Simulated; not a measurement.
**SiH₄ (singlet): correlated methods under varied settings at distance H1–H2 along a hydrogen transfer = 0.745 Å**

Aim: run SiH₄ (singlet) at one geometry under a spread of methods and options, and see what each costs and gives.

The runs use an electronic-structure code, Gaussian basis; the settings change from run to run.

2 further runs of the same task are left out: 2 that didn't finish.

## Step 1: The system

The geometry derives from fragments relaxed apart (PBE0/def2-TZVP) and kept rigid, so it is no stationary point. A hydrogen atom is moved between rigid fragments.

5 atoms, charge 0, spin multiplicity 1.

Atoms are counted from 1 here; the program's logs count them from 0.

Bond lengths: H1–H2 0.745 Å, Si3–H4 1.526 Å, Si3–H5 1.526 Å. Angles: H4–Si3–H5 91.2°.

As a file:

```xyz
5
charge 0, multiplicity 1
H    -2.7095    0.0549    0.0000
H    -1.9645    0.0549    0.0000
Si    0.1155    0.0549    0.0000
H     0.7277   -0.8194    1.0900
H     0.7277   -0.8194   -1.0900
```

## Step 2: CCSD on UHF/STO-3G

in.yaml

```yaml
crystal:
  periodic: [false, false, false]
  atoms:
    - {symbol: H, position_ang: [-2.709490, 0.054876, 0.000000]}
    - {symbol: H, position_ang: [-1.964490, 0.054876, 0.000000]}
    - {symbol: Si, position_ang: [0.115510, 0.054876, 0.000000]}
    - {symbol: H, position_ang: [0.727690, -0.819409, 1.090012]}
    - {symbol: H, position_ang: [0.727690, -0.819409, -1.090012]}
basis:
  gaussian: {orbitals: STO-3G, fitting: {mean_field: def2-universal-jkfit}}
magnetization: {spin_polarized: true, initial_magnetization: 0}
correlation: {method: ccsd, electrons: outside_noble_gas, diis_vectors: 12}
scf: {lower_state_search: off}
output: {forces: true}
```

Launch:

```
$ dft run in.yaml --threads 1 --pin off --events-out ev --progress --plain --max-ram 2393MiB
```

Standard output:

```text
Functional definition: HF
  name "HF"
  cite "Fock, Z. Phys. 61, 126 (1930) doi:10.1007/BF01340294"
  parent pbe
  exchange = exact_x
  correlation = 0
these checks for a lower state are left out or cut short: starts, cluster_reference, orbital_swaps, neighbouring_geometries, increment
200 factors; integrals over basis functions are off by at most 7.5e-3 eV
mean field evaluation 1: about -7830.2880 eV, gradient 5.3e0 eV
mean field evaluation 2: about -7830.5813 eV, gradient 9.1e-1 eV
mean field evaluation 4: about -7830.5914 eV, gradient 6.5e-4 eV
mean field evaluation 8: about -7830.6009 eV, gradient 1.7e-2 eV
mean field -7830.60094398 eV, -287.7692769191 hartree, gradient 2.7e-6 eV, S^2 0.121825; 1 other end points of the search recorded, 0 dependent functions left out
5 core orbitals not correlated: weight in the atoms' cores, before any rotation towards them, 1.000 or more for the frozen orbitals, at most 0.000 for the correlated occupied ones
reference -7830.60094398 eV, -287.7692769191 hartree; 4, 4 occupied and 4, 4 virtual orbitals, 200 factors
second order -1.24821219 eV of doubles, -0.00000000 eV of singles
cycle   1  -1.67523163 eV  change   -4.3e-1 eV  update   6.1e-2
cycle   2  -1.94236455 eV  change   -2.7e-1 eV  update   3.2e-2
cycle   3  -1.96958647 eV  change   -2.7e-2 eV  update   2.0e-2
cycle   4  -2.00581958 eV  change   -3.6e-2 eV  update   1.5e-2
cycle   5  -2.01821688 eV  change   -1.2e-2 eV  update   8.4e-3
cycle   6  -2.02254428 eV  change   -4.3e-3 eV  update   3.6e-3
cycle   7  -2.02619147 eV  change   -3.6e-3 eV  update   1.1e-3
cycle   8  -2.02494815 eV  change    1.2e-3 eV  update   4.1e-4
cycle   9  -2.02492162 eV  change    2.7e-5 eV  update   8.3e-5
cycle  10  -2.02502893 eV  change   -1.1e-4 eV  update   2.4e-5
cycle  11  -2.02499001 eV  change    3.9e-5 eV  update   1.1e-5
cycle  12  -2.02499122 eV  change   -1.2e-6 eV  update   4.6e-6
cycle  13  -2.02499539 eV  change   -4.2e-6 eV  update   1.9e-6
cycle  14  -2.02499197 eV  change    3.4e-6 eV  update   7.8e-7
cycle  15  -2.02499295 eV  change   -9.8e-7 eV  update   3.5e-7
cycle  16  -2.02499324 eV  change   -2.9e-7 eV  update   1.1e-7
the calculation of the forces begins
Total energy: -7832.62593722 eV, -287.8436940482 hartree
Atom 0 at    -2.709490     0.054876     0.000000 Å, force    -0.185299    -0.191481     0.000000 eV/Å
Atom 1 at    -1.964490     0.054876     0.000000 Å, force    -0.827582     0.123368    -0.000000 eV/Å
Atom 2 at     0.115510     0.054876     0.000000 Å, force     1.780103    -0.563145    -0.000000 eV/Å
Atom 3 at     0.727690    -0.819409     1.090012 Å, force    -0.383611     0.315629    -0.536543 eV/Å
Atom 4 at     0.727690    -0.819409    -1.090012 Å, force    -0.383611     0.315629     0.536543 eV/Å
Dipole moment:     0.003100     0.030770     0.000000 e Å
Checks for a lower state left out: starts, cluster_reference, orbital_swaps, neighbouring_geometries, increment
```

It took 0.3 s on 1 thread of Intel Xeon Platinum 8259CL at 2.50GHz, shared host.

From the report: ⟨S²⟩ of the determinant 0.122 (pure singlet: 0.00); correlation -2.0250 eV; T1 0.055; largest double amplitude 0.12.

## Step 3: BCCD(T) on RHF/6-31++G**

in.yaml

```yaml
crystal:
  periodic: [false, false, false]
  atoms:
    - {symbol: H, position_ang: [-2.709490, 0.054876, 0.000000]}
    - {symbol: H, position_ang: [-1.964490, 0.054876, 0.000000]}
    - {symbol: Si, position_ang: [0.115510, 0.054876, 0.000000]}
    - {symbol: H, position_ang: [0.727690, -0.819409, 1.090012]}
    - {symbol: H, position_ang: [0.727690, -0.819409, -1.090012]}
basis:
  gaussian: {orbitals: "6-31++G**"}
magnetization: {spin_polarized: false}
correlation: {method: bccd_t, electrons: all, diis_vectors: 2}
output: {forces: true}
```

Launched as before.

Standard output:

```text
Functional definition: HF
  name "HF"
  cite "Fock, Z. Phys. 61, 126 (1930) doi:10.1007/BF01340294"
  parent pbe
  exchange = exact_x
  correlation = 0
419 factors; integrals over basis functions are off by at most 8.4e-4 eV
mean field evaluation 1: about -7921.1680 eV, gradient 8.8e0 eV
mean field evaluation 2: about -7921.1721 eV, gradient 8.8e0 eV
mean field evaluation 4: about -7921.6902 eV, gradient 4.3e-1 eV
mean field evaluation 8: about -7921.6928 eV, gradient 1.0e-3 eV
mean field evaluation 16: about -7921.6928 eV, gradient 2.2e-6 eV
mean field -7921.69276198 eV, -291.1168394864 hartree, gradient 2.2e-6 eV, S^2 0.000000; 0 other end points of the search recorded, 0 dependent functions left out; unrestricted orbitals would lower it
reference -7921.69276198 eV, -291.1168394864 hartree; 9, 9 occupied and 38, 38 virtual orbitals, 419 factors
second order -3.39144396 eV of doubles, -0.00000000 eV of singles
cycle   1  -3.98635680 eV  change   -5.9e-1 eV  update   6.4e-2
cycle   2  -4.24436230 eV  change   -2.6e-1 eV  update   2.7e-2
cycle   3  -4.25086311 eV  change   -6.5e-3 eV  update   8.6e-3
cycle   4  -4.25251975 eV  change   -1.7e-3 eV  update   3.2e-3
cycle   5  -4.25227852 eV  change    2.4e-4 eV  update   1.3e-3
cycle   6  -4.25191651 eV  change    3.6e-4 eV  update   6.9e-4
cycle   7  -4.25151414 eV  change    4.0e-4 eV  update   4.0e-4
cycle   8  -4.25132024 eV  change    1.9e-4 eV  update   2.3e-4
cycle   9  -4.25122196 eV  change    9.8e-5 eV  update   1.3e-4
cycle  10  -4.25119581 eV  change    2.6e-5 eV  update   7.0e-5
cycle  11  -4.25118778 eV  change    8.0e-6 eV  update   3.7e-5
cycle  12  -4.25118819 eV  change   -4.0e-7 eV  update   2.1e-5
cycle  13  -4.25118765 eV  change    5.4e-7 eV  update   1.2e-5
cycle  14  -4.25118833 eV  change   -6.9e-7 eV  update   7.3e-6
cycle  15  -4.25118796 eV  change    3.7e-7 eV  update   4.9e-6
perturbative correction -0.08044612 eV, -0.0029563405 hartree
the calculation of the forces begins
Total energy: -7926.02439606 eV, -291.2760241028 hartree
Atom 0 at    -2.709490     0.054876     0.000000 Å, force    -0.406988    -0.241976    -0.000000 eV/Å
Atom 1 at    -1.964490     0.054876     0.000000 Å, force    -0.481432     0.095499    -0.000000 eV/Å
Atom 2 at     0.115510     0.054876     0.000000 Å, force     1.421561     0.177218     0.000000 eV/Å
Atom 3 at     0.727690    -0.819409     1.090012 Å, force    -0.266570    -0.015371    -0.032907 eV/Å
Atom 4 at     0.727690    -0.819409    -1.090012 Å, force    -0.266570    -0.015371     0.032907 eV/Å
Dipole moment:    -0.080815    -0.009107    -0.000000 e Å
```

Run time: 4.4 s. Hardware: 1 thread of Intel Xeon Platinum 8259CL at 2.50GHz, shared host.

From the report: correlation -4.3316 eV; largest double amplitude 0.08.

## Step 4: CCSD on RHF/aug-cc-pVDZ

in.yaml: that of step 3 with these lines changed.

```diff
@@ -9,5 +9,4 @@
 basis:
-  gaussian: {orbitals: "6-31++G**"}
+  gaussian: {orbitals: aug-cc-pVDZ}
 magnetization: {spin_polarized: false}
-correlation: {method: bccd_t, electrons: all, diis_vectors: 2}
-output: {forces: true}
+correlation: {method: ccsd, electrons: outside_noble_gas, diis_vectors: 1}
```

The command is unchanged.

Standard output:

```text
Functional definition: HF
  name "HF"
  cite "Fock, Z. Phys. 61, 126 (1930) doi:10.1007/BF01340294"
  parent pbe
  exchange = exact_x
  correlation = 0
612 factors; integrals over basis functions are off by at most 9.2e-4 eV
mean field evaluation 1: about -7921.4937 eV, gradient 8.9e0 eV
mean field evaluation 2: about -7921.4933 eV, gradient 8.9e0 eV
mean field evaluation 4: about -7922.0441 eV, gradient 4.5e-1 eV
mean field evaluation 8: about -7922.0469 eV, gradient 1.1e-3 eV
mean field evaluation 16: about -7922.0469 eV, gradient 2.3e-6 eV
mean field -7922.04690959 eV, -291.1298541713 hartree, gradient 2.3e-6 eV, S^2 0.000000; 0 other end points of the search recorded, 0 dependent functions left out; unrestricted orbitals would lower it
5 core orbitals not correlated: weight in the atoms' cores, before any rotation towards them, 1.000 or more for the frozen orbitals, at most 0.000 for the correlated occupied ones
reference -7922.04690959 eV, -291.1298541713 hartree; 4, 4 occupied and 54, 54 virtual orbitals, 612 factors
second order -3.42973592 eV of doubles, -0.00000000 eV of singles
cycle   1  -4.12710218 eV  change   -7.0e-1 eV  update   6.9e-2
cycle   2  -4.41261319 eV  change   -2.9e-1 eV  update   2.8e-2
cycle   3  -4.42846357 eV  change   -1.6e-2 eV  update   8.9e-3
cycle   4  -4.42922153 eV  change   -7.6e-4 eV  update   4.2e-3
cycle   5  -4.42668729 eV  change    2.5e-3 eV  update   1.6e-3
cycle   6  -4.42574599 eV  change    9.4e-4 eV  update   8.3e-4
cycle   7  -4.42520986 eV  change    5.4e-4 eV  update   4.9e-4
cycle   8  -4.42512134 eV  change    8.9e-5 eV  update   3.2e-4
cycle   9  -4.42506443 eV  change    5.7e-5 eV  update   2.1e-4
cycle  10  -4.42508116 eV  change   -1.7e-5 eV  update   1.4e-4
cycle  11  -4.42507786 eV  change    3.3e-6 eV  update   9.6e-5
cycle  12  -4.42508934 eV  change   -1.1e-5 eV  update   6.5e-5
cycle  13  -4.42508886 eV  change    4.8e-7 eV  update   4.4e-5
cycle  14  -4.42509302 eV  change   -4.2e-6 eV  update   3.1e-5
cycle  15  -4.42509278 eV  change    2.4e-7 eV  update   2.2e-5
cycle  16  -4.42509449 eV  change   -1.7e-6 eV  update   1.5e-5
cycle  17  -4.42509435 eV  change    1.4e-7 eV  update   1.0e-5
cycle  18  -4.42509495 eV  change   -6.0e-7 eV  update   7.1e-6
Total energy: -7926.47200454 eV, -291.2924734113 hartree
```

Wall time 1.2 s (1 thread of Intel Xeon Platinum 8259CL at 2.50GHz, shared host).

From the report: correlation -4.4251 eV; T1 0.013; largest double amplitude 0.07.

## Step 5: CCSDT(Q)/B on UHF/6-31G

in.yaml: that of step 4 with these lines changed.

```diff
@@ -9,4 +9,5 @@
 basis:
-  gaussian: {orbitals: aug-cc-pVDZ}
-magnetization: {spin_polarized: false}
-correlation: {method: ccsd, electrons: outside_noble_gas, diis_vectors: 1}
+  gaussian: {orbitals: 6-31G}
+magnetization: {spin_polarized: true, initial_magnetization: 0}
+correlation: {method: ccsdt_q_b, electrons: all}
+scf: {lower_state_search: off}
```

Launched as before.

Standard output:

```text
Functional definition: HF
  name "HF"
  cite "Fock, Z. Phys. 61, 126 (1930) doi:10.1007/BF01340294"
  parent pbe
  exchange = exact_x
  correlation = 0
these checks for a lower state are left out or cut short: stability, starts, cluster_reference, orbital_swaps, neighbouring_geometries, increment
447 factors; integrals over basis functions are off by at most 1.0e-7 eV
mean field evaluation 1: about -7920.3168 eV, gradient 5.2e0 eV
mean field evaluation 2: about -7920.3164 eV, gradient 5.2e0 eV
mean field evaluation 4: about -7920.6544 eV, gradient 2.3e-1 eV
mean field evaluation 8: about -7920.6555 eV, gradient 1.4e-5 eV
mean field -7920.65551028 eV, -291.0787211895 hartree, gradient 2.2e-6 eV, S^2 0.000000; 0 other end points of the search recorded, 0 dependent functions left out
reference -7920.65551028 eV, -291.0787211895 hartree; 9, 9 occupied and 12, 12 virtual orbitals, 447 factors
second order -1.84237879 eV of doubles, -0.00000000 eV of singles
cycle   1  -2.30733471 eV  change   -4.6e-1 eV  update   6.4e-2
cycle   2  -2.58816349 eV  change   -2.8e-1 eV  update   3.0e-2
cycle   3  -2.59845897 eV  change   -1.0e-2 eV  update   9.2e-3
cycle   4  -2.60272260 eV  change   -4.3e-3 eV  update   4.4e-3
cycle   5  -2.60278234 eV  change   -6.0e-5 eV  update   2.0e-3
cycle   6  -2.60220966 eV  change    5.7e-4 eV  update   7.9e-4
cycle   7  -2.60255285 eV  change   -3.4e-4 eV  update   3.3e-4
cycle   8  -2.60261794 eV  change   -6.5e-5 eV  update   1.2e-4
cycle   9  -2.60254955 eV  change    6.8e-5 eV  update   4.7e-5
cycle  10  -2.60255749 eV  change   -7.9e-6 eV  update   2.4e-5
cycle  11  -2.60255400 eV  change    3.5e-6 eV  update   1.4e-5
cycle  12  -2.60255911 eV  change   -5.1e-6 eV  update   5.9e-6
cycle  13  -2.60255432 eV  change    4.8e-6 eV  update   2.9e-6
cycle  14  -2.60255283 eV  change    1.5e-6 eV  update   1.2e-6
perturbative correction -0.00164529 eV, -0.0000604634 hartree
Total energy: -7923.25970840 eV, -291.1744237053 hartree
Checks for a lower state left out: stability, starts, cluster_reference, orbital_swaps, neighbouring_geometries, increment
```

It took 14 s on 1 thread of Intel Xeon Platinum 8259CL at 2.50GHz, shared host; peak memory 0.34 GiB.

From the report: ⟨S²⟩ of the determinant 0.000 (pure singlet: 0.00); correlation -2.6042 eV; T1 0.007; largest double amplitude 0.11.

## Step 6: The runs in one table

| level | correlated | functions | energy (eV) | time |
| --- | --- | --- | --- | --- |
| CCSD on UHF/STO-3G | outside noble gas | 13 | -7832.6259 | 0.3 s |
| BCCD(T) on RHF/6-31++G** | all | 47 | -7926.0244 | 4.4 s |
| CCSD on RHF/aug-cc-pVDZ | outside noble gas | 63 | -7926.4720 | 1.2 s |
| CCSDT(Q)/B on UHF/6-31G | all | 21 | -7923.2597 | 14 s |

## Step 7: Outcome

| quantity | value |
| --- | --- |
| runs | 4 |
| quickest | CCSD on UHF/STO-3G, 0.3 s |
| slowest | CCSDT(Q)/B on UHF/6-31G, 14 s |

In words: Total energies in different bases, with other cores or another treatment of relativity can't be set against each other. CCSDT(Q)/B on UHF/6-31G took 45 times as long as CCSD on UHF/STO-3G; the jobs differ in more than the method.
